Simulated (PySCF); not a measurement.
# CH3CH2CF2CH3: geometry, NMR shifts, spin-spin couplings, electronic excitations and core binding energies

Wanted: the NMR shifts, spin-spin couplings, electronic excitations and core binding energies of CH3CH2CF2CH3 (`CCC(C)(F)F`), by calculation.

The runs use PySCF 2.14.0, with density-fitted response routines of our own; the level of theory stands in each step. All values are computed, except where a source is named. Atoms are numbered from 0 throughout.

## (1) The starting structure

14 atoms, charge 0, multiplicity 1; geometry from: MMFF94s.

Bonds of the start (Å): C0–C1 1.52, C1–C2 1.52, C2–C3 1.51, C2–F4 1.36, C2–F5 1.36, C0–H6 1.09, C0–H7 1.09, C0–H8 1.09, C1–H9 1.10, C1–H10 1.10, C3–H11 1.09, C3–H12 1.09, C3–H13 1.09.

## (2) Geometry optimisation at PBE0-D3(BJ)/def2-SVP

What the job is given:

```
{"job": {"xc": "PBE0", "basis": "def2-SVP", "d3": "d3bj", "grid": 1, "kind": "geom"}, "charge": 0, "multiplicity": 1}
C      1.910361    -0.258256     0.149515
C      0.430610    -0.564909     0.329616
C     -0.449141     0.508005    -0.296374
C     -1.927702     0.226325    -0.130852
F     -0.169243     0.613845    -1.620221
F     -0.167947     1.712865     0.261619
H      2.517924    -1.044645     0.608360
H      2.174472    -0.201725    -0.911247
H      2.175520     0.693248     0.621213
H      0.216010    -1.536660    -0.129341
H      0.217058    -0.642518     1.401701
H     -2.207129    -0.714919    -0.614007
H     -2.206063     0.184795     0.926621
H     -2.514729     1.024550    -0.596602
```

**Question.** This job is followed by: GIAO PBE0/pcSseg-1 NMR shielding, non-relativistic, gas phase; B3LYP/pcJ-1 indirect spin-spin coupling, non-relativistic, gas phase; TDDFT PBE0/def2-SVPD, vertical, gas phase, core orbitals frozen in the response; GIAO KT2/pcSseg-2 NMR shielding, non-relativistic, gas phase; delta-SCF UKS SCAN, pcX-2 on the ionised atom, pcseg-1 elsewhere, spin-free X2C. What will the session give for the following? point group; rotational constants (main isotopes); ¹³C shifts against TMS (PBE0/pcSseg-1); ¹H shifts against TMS (PBE0/pcSseg-1, means over atoms taken as alike); ¹⁹F shifts against CFCl3 (PBE0/pcSseg-1, means over atoms taken as alike); largest coupling of the table (B3LYP/pcJ-1); lowest singlet (PBE0/def2-SVPD); brightest single state of those computed; lowest triplet; vertical ionisation energy (ΔSCF); C1s binding energies, SCAN/pcX-2; F1s binding energies, SCAN/pcX-2; range of the shift of F4.

As calculated:

```
                                                                 quantity                                          value
                                                              point group                                             Cs
                                     rotational constants (main isotopes)                           5.02, 2.69, 2.68 GHz
                                   ¹³C shifts against TMS (PBE0/pcSseg-1)                     123.8, 33.9, 26.4, 7.0 ppm
   ¹H shifts against TMS (PBE0/pcSseg-1, means over atoms taken as alike)                           1.48, 1.48, 1.14 ppm
¹⁹F shifts against CFCl3 (PBE0/pcSseg-1, means over atoms taken as alike)                                     -123.9 ppm
                                 measured, and computed on the same scale                         F4 δ -93.3, -123.9 ppm
                              largest coupling of the table (B3LYP/pcJ-1)                       ¹J(C,F) C2–F4, -293.8 Hz
                                          lowest singlet (PBE0/def2-SVPD)                    8.80 eV (141 nm), f = 0.002
                                 brightest single state of those computed                  state 10, 10.44 eV, f = 0.113
                                                           lowest triplet                                        8.64 eV
                                        vertical ionisation energy (ΔSCF)                                       11.46 eV
                                         C1s binding energies, SCAN/pcX-2  C2 295.27, C3 291.24, C1 291.14, C0 290.79 eV
                                         F1s binding energies, SCAN/pcX-2                                   F4 692.70 eV
                                                 range of the shift of F4                           -140.5 to -123.9 ppm
```

Over 3 steps the energy fell by 0.034 eV; of the close pairs, C2–F5 changed most, 1.357 to 1.366 Å. No frequency check was run at this level, so the end point may be a saddle. The one measured ¹⁹F shift is missed by -30.6 ppm (computed less measured, unscaled). Vibration, temperature and solvent are missing from the calculation, and it holds one conformer, so part of the miss against the measured shifts is not the functional's. Of the pairs tabulated at B3LYP/pcJ-1, C2–F4 (mean over like pairs) couples most strongly (-293.8 Hz; Fermi contact -297.8 Hz). Couplings across rotatable bonds belong to this one conformer; where others are populated, the observed values are averages. Density functionals describe couplings to fluorine poorly, F–F couplings above all, so those rows are rough. The lowest singlet, at 8.80 eV, is HOMO→LUMO 0.99 and is weak; of the 10 states computed, the strongest absorption comes from states 9 to 10 together at 10.44 eV (the last computed, so partners may be missing). The lowest triplet lies 0.16 eV below the lowest singlet (triplets in Tamm-Dancoff, singlets in full TDDFT). ΔSCF puts the ionisation energy at 11.46 eV, 2.12 eV above −ε(HOMO). The C1s levels kept as sound span 4.48 eV, from C0 (methyl carbon) up to C2 (fully substituted sp3 carbon bonded to 2 F). In ppm, F4 (with its like atoms) moves most: its shift spreads over 16.5 ppm, from -140.5 (KT2/pcSseg-2) to -123.9 (PBE0/pcSseg-1).

**Sources of the measured values.**

G. Saielli, R. Bini, A. Bagno, Computational 19F NMR. 2. Organic compounds, RSC Adv. 2014, ESI (exp. from Berger-Braun-Kalinowski 1994 and Everett 1995) reports: ¹⁹F shift of F4, F5 against CFCl3 (phase not stated) -93.3 ppm.

Time and hardware: 6 timed runs behind this (inputs of 14 atoms) needed 17 s to 2.4 min of wall time each (median 43 s), on one thread (processor not recorded). Of these: PBE0/pcSseg-1 NMR shielding, 17 s; PBE0-D3(BJ)/def2-SVP geometry optimisation, 26 s; B3LYP/pcJ-1 indirect spin-spin coupling, 50 s; KT2/pcSseg-2 NMR shielding, 64 s; TDDFT PBE0/def2-SVPD, 2.4 min. Each time covers all that its run computed.
